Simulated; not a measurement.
# O2 (singlet): from Hartree-Fock to the top rungs, cc-pVDZ, part 2 of 2

Gaussian basis; cc-pVDZ, core rule «outside noble gas», up to 2 orbitals frozen.

### 8 CCSDT(Q) on UHF

Contents of in.yaml:

```yaml
crystal:
  periodic: [false, false, false]
  atoms:
    - {symbol: O, position_ang: [0.000000, 0.000000, 0.000000]}
    - {symbol: O, position_ang: [0.000000, 0.000000, 1.192971]}
basis:
  gaussian: {orbitals: cc-pVDZ}
magnetization: {spin_polarized: true, initial_magnetization: 0}
correlation: {method: ccsdt_q, electrons: outside_noble_gas}
```

On the command line:

```
$ dft run in.yaml --threads 1 --pin off --events-out ev --progress --plain --max-ram 2502MiB
```

The log of the run (excerpt; [...] marks lines left out):

```text
Functional definition: HF
  name "HF"
  cite "Fock, Z. Phys. 61, 126 (1930) doi:10.1007/BF01340294"
  parent pbe
[...]
438 factors; integrals over basis functions are off by at most 7.6e-8 eV
[...]
mean field -4070.89219460 eV, -149.6025288017 hartree, gradient 9.2e-6 eV, S^2 1.016078; 15 other end points of the search recorded, 0 dependent functions left out
determinant -4070.89219460 eV, -149.6025288017 hartree, with singles and doubles -4080.51827096 eV, -149.9562805830 hartree
determinant -4070.87178491 eV, -149.6017787596 hartree, with singles and doubles -4080.52710383 eV, -149.9566051852 hartree
determinant -4069.78768721 eV, -149.5619389036 hartree, with singles and doubles -4079.55112334 eV, -149.9207385637 hartree
determinant -4069.33376361 eV, -149.5452575190 hartree, with singles and doubles -4079.57944002 eV, -149.9217791824 hartree
determinant -4070.89219460 eV, -149.6025288017 hartree, with singles and doubles -4080.53221707 eV, -149.9567930932 hartree
determinant -4070.87178491 eV, -149.6017787596 hartree, with singles and doubles -4080.53482431 eV, -149.9568889076 hartree
2 core orbitals not correlated: weight in the atoms' cores, before any rotation towards them, 1.000 or more for the frozen orbitals, at most 0.000 for the correlated occupied ones
reference -4070.87178491 eV, -149.6017787596 hartree; 6, 6 occupied and 20, 20 virtual orbitals, 438 factors
second order -9.52733478 eV of doubles, -0.00000000 eV of singles
cycle   1  -9.24083853 eV  change    2.9e-1 eV  update   8.3e-2
[...]
cycle  23  -10.31553220 eV  change    1.5e-7 eV  update   6.2e-8
perturbative correction -0.20052880 eV, -0.0073692976 hartree
WARN: the results are in doubt because among natural orbitals full CI differs from the method by +1.121 eV
Total energy: -4081.38784591 eV, -149.9882368733 hartree
In doubt: among natural orbitals full CI differs from the method by +1.121 eV
```

Run time: 9.5 s. Hardware: 1 thread of Arm Neoverse V1, shared host.

From the report: ⟨S²⟩ of the determinant 1.018 (pure singlet: 0.00); correlation -10.5161 eV; T1 0.011; largest double amplitude 0.76. The determinant is far from a pure spin state, so its energy mixes those of several spin states (harmless only where they are near-degenerate, as at dissociation). The program marks this result as in doubt; its last lines say why.

### 9 CISDTQ

Contents of in.yaml:

```yaml
crystal:
  periodic: [false, false, false]
  atoms:
    - {symbol: O, position_ang: [0.000000, 0.000000, 0.000000]}
    - {symbol: O, position_ang: [0.000000, 0.000000, 1.192971]}
basis:
  gaussian: {orbitals: cc-pVDZ}
correlation: {active_space: {ras: {orbitals: [6, 0, 20], electrons: 12, max_holes: 4, max_particles: 4}, fixed_orbitals: true}}
```

On the command line:

```
$ dft run in.yaml --threads 4 --pin off --events-out ev --progress --plain --max-ram 10009MiB
```

The log of the run:

```text
Functional definition: HF
  name "HF"
  cite "Fock, Z. Phys. 61, 126 (1930) doi:10.1007/BF01340294"
  parent pbe
  exchange = exact_x
  correlation = 0
261 factors; integrals over basis functions are off by at most 1.1e-3 eV
mean field evaluation 1: about -4068.7775 eV, gradient 1.8e1 eV
mean field evaluation 2: about -4068.7799 eV, gradient 1.8e1 eV
mean field evaluation 4: about -4069.3307 eV, gradient 1.0e0 eV
mean field evaluation 8: about -4069.3337 eV, gradient 1.2e-4 eV
mean field evaluation 16: about -4069.3337 eV, gradient 5.1e-5 eV
mean field -4069.33373032 eV, -149.5452562959 hartree, gradient 1.3e-6 eV, S^2 0.000000; 2 other end points of the search recorded, 0 dependent functions left out
reference -4069.33373032 eV, -149.5452562959 hartree; 8, 8 occupied and 20, 20 virtual orbitals, 261 factors
state -4080.07952801 eV, -149.9401570771 hartree
Total energy: -4080.07952801 eV, -149.9401570771 hartree
```

It took 13 s on 4 threads of Arm Neoverse V1, shared host; peak memory 0.32 GiB.

From the report: 1,812,233 determinants.

### 10 CCSDTQ on RHF

Contents of in.yaml:

```yaml
crystal:
  periodic: [false, false, false]
  atoms:
    - {symbol: O, position_ang: [0.000000, 0.000000, 0.000000]}
    - {symbol: O, position_ang: [0.000000, 0.000000, 1.192971]}
basis:
  gaussian: {orbitals: cc-pVDZ}
magnetization: {spin_polarized: false}
correlation: {method: ccsdtq, electrons: outside_noble_gas}
```

Same command.

The log of the run (excerpt; [...] marks lines left out):

```text
Functional definition: HF
  name "HF"
  cite "Fock, Z. Phys. 61, 126 (1930) doi:10.1007/BF01340294"
  parent pbe
[...]
438 factors; integrals over basis functions are off by at most 7.6e-8 eV
[...]
mean field -4069.33376361 eV, -149.5452575190 hartree, gradient 1.2e-6 eV, S^2 0.000000; 2 other end points of the search recorded, 0 dependent functions left out; unrestricted orbitals would lower it
[...]
unrestricted determinant -4070.89219460 eV, -149.6025288017 hartree, S^2 1.0161
2 core orbitals not correlated: weight in the atoms' cores, before any rotation towards them, 1.000 or more for the frozen orbitals, at most 0.000 for the correlated occupied ones
reference -4069.33376361 eV, -149.5452575190 hartree; 6, 6 occupied and 20, 20 virtual orbitals, 438 factors
second order -10.15790750 eV of doubles, -0.00000000 eV of singles
cycle   1  -9.77122566 eV  change    3.9e-1 eV  update   9.1e-2
[...]
cycle  22  -10.92850774 eV  change   -4.0e-7 eV  update   2.0e-7
WARN: these amplitudes may be one of several solutions (largest doubles amplitude 0.96, level shift 0.00 eV)
Total energy: -4080.26227134 eV, -149.9468727708 hartree
```

It took 28 s on 4 threads of Arm Neoverse V1, shared host; peak memory 0.63 GiB.

From the report: correlation -10.9285 eV; T1 0.012; largest double amplitude 0.96. The report flags that the cluster equations may have other roots.

### 11 CASSCF and MRCISD+Q, 12 electrons in 8 orbitals

Contents of in.yaml:

```yaml
crystal:
  periodic: [false, false, false]
  atoms:
    - {symbol: O, position_ang: [0.000000, 0.000000, 0.000000]}
    - {symbol: O, position_ang: [0.000000, 0.000000, 1.192971]}
basis:
  gaussian: {orbitals: cc-pVDZ}
correlation: {method: fic_mrcisd_q, electrons: outside_noble_gas, active_space: {window: {electrons: 12, orbitals: 8}, shells: [{species: O, l: s, shell: 2}, {species: O, l: p, shell: 2}]}}
```

On the command line:

```
$ dft run in.yaml --threads 1 --pin off --events-out ev --progress --plain --max-ram 2502MiB
```

The log of the run (excerpt; [...] marks lines left out):

```text
Functional definition: HF
  name "HF"
  cite "Fock, Z. Phys. 61, 126 (1930) doi:10.1007/BF01340294"
  parent pbe
[...]
438 factors; integrals over basis functions are off by at most 7.6e-8 eV
[...]
mean field -4069.33376361 eV, -149.5452575190 hartree, gradient 1.2e-6 eV, S^2 0.000000; 2 other end points of the search recorded, 0 dependent functions left out; unrestricted orbitals would lower it
reference -4069.33376361 eV, -149.5452575190 hartree; 8, 8 occupied and 20, 20 virtual orbitals, 438 factors
state -4072.92496595 eV, -149.6772317709 hartree
contracted CI cycle   1: correlation 0.00000000 eV, 0.0000000000 hartree, residual 3.04e1 eV
contracted CI cycle   2: correlation -6.72346604 eV, -0.2470828197 hartree, residual 4.70e0 eV
contracted CI cycle   3: correlation -6.90451682 eV, -0.2537363132 hartree, residual 9.42e-1 eV
[...]
contracted CI cycle   8: correlation -6.91383331 eV, -0.2540786878 hartree, residual 2.92e-4 eV
contracted CI cycle   1: correlation 0.00000000 eV, 0.0000000000 hartree, residual 3.04e1 eV
contracted CI cycle   2: correlation -6.72346604 eV, -0.2470828197 hartree, residual 4.70e0 eV
contracted CI cycle   3: correlation -6.90451682 eV, -0.2537363132 hartree, residual 9.42e-1 eV
contracted CI cycle   4: correlation -6.91333903 eV, -0.2540605235 hartree, residual 2.32e-1 eV
contracted CI cycle   5: correlation -6.91381064 eV, -0.2540778548 hartree, residual 5.07e-2 eV
contracted CI cycle   6: correlation -6.91383243 eV, -0.2540786554 hartree, residual 1.01e-2 eV
contracted CI cycle   7: correlation -6.91383329 eV, -0.2540786869 hartree, residual 1.76e-3 eV
contracted CI cycle   8: correlation -6.91383331 eV, -0.2540786878 hartree, residual 2.92e-4 eV
state -4072.92496595 eV, -149.6772317709 hartree; corrected -4080.23689283 eV, -149.9459401277 hartree
Total energy: -4080.23689283 eV, -149.9459401277 hartree
Checks for a lower state left out: starts, orbital_swaps
```

Run time: 1.7 s. Hardware: 1 thread of Arm Neoverse V1, shared host.

From the report: 96 determinants; active occupations 2.00, 2.00, 1.96, 1.95, 1.95, 1.05, 1.05, 0.04.

### 12 CASSCF and NEVPT2, 12 electrons in 8 orbitals

Contents of in.yaml:

```yaml
crystal:
  periodic: [false, false, false]
  atoms:
    - {symbol: O, position_ang: [0.000000, 0.000000, 0.000000]}
    - {symbol: O, position_ang: [0.000000, 0.000000, 1.192971]}
basis:
  gaussian: {orbitals: cc-pVDZ}
correlation: {method: sc_nevpt2, electrons: outside_noble_gas, active_space: {window: {electrons: 12, orbitals: 8}, shells: [{species: O, l: s, shell: 2}, {species: O, l: p, shell: 2}]}}
```

The command is unchanged.

The log of the run:

```text
Functional definition: HF
  name "HF"
  cite "Fock, Z. Phys. 61, 126 (1930) doi:10.1007/BF01340294"
  parent pbe
  exchange = exact_x
  correlation = 0
438 factors; integrals over basis functions are off by at most 7.6e-8 eV
mean field evaluation 1: about -4068.7775 eV, gradient 1.8e1 eV
mean field evaluation 2: about -4068.7799 eV, gradient 1.8e1 eV
mean field evaluation 4: about -4069.3308 eV, gradient 1.0e0 eV
mean field evaluation 8: about -4069.3338 eV, gradient 1.2e-4 eV
mean field evaluation 16: about -4069.3338 eV, gradient 5.1e-5 eV
mean field -4069.33376361 eV, -149.5452575190 hartree, gradient 1.2e-6 eV, S^2 0.000000; 2 other end points of the search recorded, 0 dependent functions left out; unrestricted orbitals would lower it
reference -4069.33376361 eV, -149.5452575190 hartree; 8, 8 occupied and 20, 20 virtual orbitals, 438 factors
state -4072.92496595 eV, -149.6772317709 hartree
state -4072.92496595 eV, -149.6772317709 hartree; corrected -4079.16056179 eV, -149.9063856913 hartree
Total energy: -4079.16056179 eV, -149.9063856913 hartree
Checks for a lower state left out: starts, orbital_swaps
```

Wall time 0.39 s (1 thread of Arm Neoverse V1, shared host).

From the report: 96 determinants; active occupations 2.00, 2.00, 1.96, 1.95, 1.95, 1.05, 1.05, 0.04.

### 13 How many determinants matter

Natural occupations of the CASSCF valence state about the gap (report; correlated orbitals 3 to 8): 1.965, 1.945, 1.945, 1.055, 1.055, 0.038. The count of effectively unpaired electrons, Σ n²(2 − n)², is 2.02; a single determinant of this spin has 0.

### 14 The ladder

No level here is safe as a reference; RCCSDT(Q) serves as a yardstick only. Rows without a time come out of other runs: HF, MP2 and CCSD of CCSD(T), CCSDT of CCSDT(Q), CASSCF and MRCISD of the multireference runs. The times of RCCSD(T), UCCSD(T) include forces.

Differences are taken before rounding.

```tsv
method	energy from the lowest RHF (meV)	from RCCSDT(Q) (meV)	time
RHF	0.0	+10967.4	
UHF	-1558.4	+9408.9	0.3 s
RMP2	-10157.9	+809.5	
UMP2	-11065.3	-98.0	
CISD	-9499.4	+1468.0	1.1 s
RCCSD	-10250.6	+716.8	
UCCSD	-11201.1	-233.7	
RCCSD(T)	-10613.5	+353.8	0.48 s
UCCSD(T)	-11543.6	-576.2	1.9 s
BCCD(T)	-10610.9	+356.4	0.39 s
RCCSDT	-10773.9	+193.5	
UCCSDT	-11853.6	-886.2	
CISDTQ	-10745.8	+221.6	13 s
RCCSDT(Q)	-10967.4	0	2.3 s
UCCSDT(Q)	-12054.1	-1086.8	9.5 s
RCCSDTQ	-10928.5	+38.8	28 s
CASSCF valence	-3591.2	+7376.1	
NEVPT2 valence	-9826.8	+1140.5	0.39 s
MRCISD valence	-10505.1	+462.3	
MRCISD+Q valence	-10903.2	+64.2	1.7 s
```

Among the levels timed on like hardware and quicker than the yardstick, those that no quicker one beats, quickest first: UHF (0.3 s, +9408.9 meV); BCCD(T) (0.39 s, +356.4 meV); RCCSD(T) (0.48 s, +353.8 meV); MRCISD+Q valence (1.7 s, +64.2 meV).

The program flags UCCSD(T), RCCSDT(Q), UCCSDT(Q), RCCSDTQ as in doubt (see the logs), so the zero of the table is itself unsure.

With the free atoms at the same levels and basis (separate runs), the atomisation energy is 3.484 eV at RCCSDT(Q), 3.140 eV at RCCSD(T), 4.070 eV at UCCSD(T), -1.063 eV at RHF.

### 15 Results

The summary covers parts 1 to 2.

| quantity | value |
| --- | --- |
| RCCSDT(Q) below the RHF energy | -10.9674 eV |
| RMP2 from RCCSDT(Q) | +809.5 meV |
| UMP2 from RCCSDT(Q) | -98.0 meV |
| RCCSD from RCCSDT(Q) | +716.8 meV |
| RCCSD(T) from RCCSDT(Q) | +353.8 meV |
| UCCSD(T) from RCCSDT(Q) | -576.2 meV |
| UCCSDT(Q) from RCCSDT(Q) | -1086.8 meV |
| NEVPT2 valence from RCCSDT(Q) | +1140.5 meV |
| MRCISD+Q valence from RCCSDT(Q) | +64.2 meV |
| T1 diagnostic | 0.012 |
| effectively unpaired electrons | 2.02 |

**Reading.** RCCSD(T) lands +353.8 meV from the yardstick (3.2 % of the correlation energy). CCSD(T) misses by +353.8 meV on the restricted determinant and by -576.2 meV on the unrestricted one; the two need not hold the same state or core. The occupations show strong static correlation (2.0 unpaired electrons where one determinant has 0). Coupled cluster took another determinant than the lowest Hartree-Fock one. Warnings: restricted reference is unstable; spin contamination; coupled cluster took another determinant than the lowest.
